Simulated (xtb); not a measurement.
xtb input (GFN2-xTB):

```bash
xtb mol.xyz --gfn 2 --sp --chrg -1 --uhf 0
```
mol.xyz:
```
3

N      0.00264570     0.14563947     0.02144324
H     -0.80461872    -0.49692176    -0.06396564
H      0.78609879    -0.52255452    -0.08613707
```

Output:

```
           -------------------------------------------------
          |                Calculation Setup                |
           -------------------------------------------------

           -------------------------------------------------
          |                 G F N 2 - x T B                 |
           -------------------------------------------------

        Reference                      10.1021/acs.jctc.8b01176
      * Hamiltonian:
        H0-scaling (s, p, d)           1.850000    2.230000    2.230000
        zeta-weighting                 0.500000
      * Dispersion:
        s8                             2.700000
        a1                             0.520000
        a2                             5.000000
        s9                             5.000000
      * Repulsion:
        kExp                           1.500000    1.000000
        rExp                           1.000000
      * Coulomb:
        alpha                          2.000000
        third order                    shell-resolved
        anisotropic                    true
        a3                             3.000000
        a5                             4.000000
        cn-shift                       1.200000
        cn-exp                         4.000000
        max-rad                        5.000000

          ...................................................
          :                      SETUP                      :
          :.................................................:
          :  # basis functions                   6          :
          :  # atomic orbitals                   6          :
          :  # shells                            4          :
          :  # electrons                         8          :
          :  max. iterations                   250          :
          :  Hamiltonian                  GFN2-xTB          :
          :  restarted?                      false          :
          :  GBSA solvation                  false          :
          :  PC potential                    false          :
          :  electronic temp.          300.0000000     K    :
          :  accuracy                    1.0000000          :
          :  -> integral cutoff          0.2500000E+02      :
          :  -> integral neglect         0.1000000E-07      :
          :  -> SCF convergence          0.1000000E-05 Eh   :
          :  -> wf. convergence          0.1000000E-03 e    :
          :  Broyden damping             0.4000000          :
          :  net charge                         -1          :
          :  unpaired electrons                  0          :
          ...................................................

 iter      E             dE          RMSdq      gap      omega  full diag
   1     -4.0216989 -0.402170E+01  0.528E+00    9.96       0.0  T
   2     -4.0329895 -0.112906E-01  0.217E+00   10.47       1.0  T
   3     -4.0334371 -0.447566E-03  0.735E-01   10.58       1.0  T
   4     -4.0334515 -0.144369E-04  0.377E-02   10.52       1.5  T
   5     -4.0334521 -0.625437E-06  0.197E-02   10.50       2.9  T
   6     -4.0334523 -0.172339E-06  0.120E-03   10.51      48.2  T
   7     -4.0334523 -0.672208E-09  0.376E-04   10.51     153.7  T
   8     -4.0334523 -0.611289E-10  0.564E-06   10.51   10241.0  T

   *** convergence criteria satisfied after 8 iterations ***

         #    Occupation            Energy/Eh            Energy/eV
      -------------------------------------------------------------
         1        2.0000           -0.2298252              -6.2539
         2        2.0000           -0.1468678              -3.9965
         3        2.0000           -0.0362785              -0.9872
         4        2.0000            0.0402352               1.0949 (HOMO)
         5                          0.4263069              11.6004 (LUMO)
         6                          0.4968907              13.5211
      -------------------------------------------------------------
                  HL-Gap            0.3860717 Eh           10.5055 eV
             Fermi-level            0.2332711 Eh            6.3476 eV

 SCC (total)                   0 d,  0 h,  0 min,  0.002 sec
 SCC setup                      ...        0 min,  0.000 sec (  7.103%)
 Dispersion                     ...        0 min,  0.000 sec (  1.708%)
 classical contributions        ...        0 min,  0.000 sec (  1.362%)
 integral evaluation            ...        0 min,  0.000 sec (  6.542%)
 iterations                     ...        0 min,  0.001 sec ( 61.657%)
 molecular gradient             ...        0 min,  0.000 sec ( 12.711%)
 printout                       ...        0 min,  0.000 sec (  7.979%)

         :::::::::::::::::::::::::::::::::::::::::::::::::::::
         ::                     SUMMARY                     ::
         :::::::::::::::::::::::::::::::::::::::::::::::::::::
         :: total energy              -4.002808873537 Eh    ::
         :: gradient norm              0.019685995308 Eh/a0 ::
         :: HOMO-LUMO gap             10.505547006203 eV    ::
         ::.................................................::
         :: SCC energy                -4.033452299322 Eh    ::
         :: -> isotropic ES            0.231109476581 Eh    ::
         :: -> anisotropic ES         -0.007564193414 Eh    ::
         :: -> anisotropic XC          0.007402266123 Eh    ::
         :: -> dispersion             -0.000540907625 Eh    ::
         :: repulsion energy           0.030643425785 Eh    ::
         :: add. restraining           0.000000000000 Eh    ::
         :: total charge              -1.000000000000 e     ::
         :::::::::::::::::::::::::::::::::::::::::::::::::::::

           -------------------------------------------------
          |                Property Printout                |
           -------------------------------------------------

    * Orbital Energies and Occupations

         #    Occupation            Energy/Eh            Energy/eV
      -------------------------------------------------------------
         1        2.0000           -0.2298252              -6.2539
         2        2.0000           -0.1468678              -3.9965
         3        2.0000           -0.0362785              -0.9872
         4        2.0000            0.0402352               1.0949 (HOMO)
         5                          0.4263069              11.6004 (LUMO)
         6                          0.4968907              13.5211
      -------------------------------------------------------------
                  HL-Gap            0.3860717 Eh           10.5055 eV
             Fermi-level            0.2332711 Eh            6.3476 eV

     #   Z          covCN         q      C6AA      α(0)
     1   7 N        1.717    -0.823    46.594    10.096
     2   1 H        0.858    -0.088     5.204     3.574
     3   1 H        0.858    -0.088     5.204     3.574

 Mol. C6AA /au·bohr⁶  :        129.317444
 Mol. C8AA /au·bohr⁸  :       2290.492590
 Mol. α(0) /au        :         17.243544

Wiberg/Mayer (AO) data.
largest (>0.10) Wiberg bond orders for each atom

 ---------------------------------------------------------------------------
     #   Z sym  total        # sym  WBO       # sym  WBO       # sym  WBO
 ---------------------------------------------------------------------------
     1   7 N    1.982 --     2 H    0.991     3 H    0.991
     2   1 H    0.992 --     1 N    0.991
     3   1 H    0.992 --     1 N    0.991
 ---------------------------------------------------------------------------

Topologies differ in total number of bonds
Writing topology from bond orders to xtbtopo.mol

molecular dipole:
                 x           y           z       tot (Debye)
 q only:       -0.001      -0.057      -0.008
   full:       -0.010      -0.543      -0.080       1.395
Note: The following floating-point exceptions are signalling: IEEE_DENORMAL
normal termination of xtb
molecular quadrupole (traceless):
                xx          xy          yy          xz          yz          zz
 q only:       -0.283       0.003      -0.024       0.007      -0.050       0.308
  q+dip:       -0.074      -0.000      -0.073       0.003      -0.033       0.147
   full:        0.408      -0.007      -0.073      -0.010       0.039      -0.335

           -------------------------------------------------
          | TOTAL ENERGY               -4.002808873537 Eh   |
          | GRADIENT NORM               0.019685995308 Eh/α |
          | HOMO-LUMO GAP              10.505547006203 eV   |
           -------------------------------------------------

------------------------------------------------------------------------
------------------------------------------------------------------------
 total:
 SCF:
```
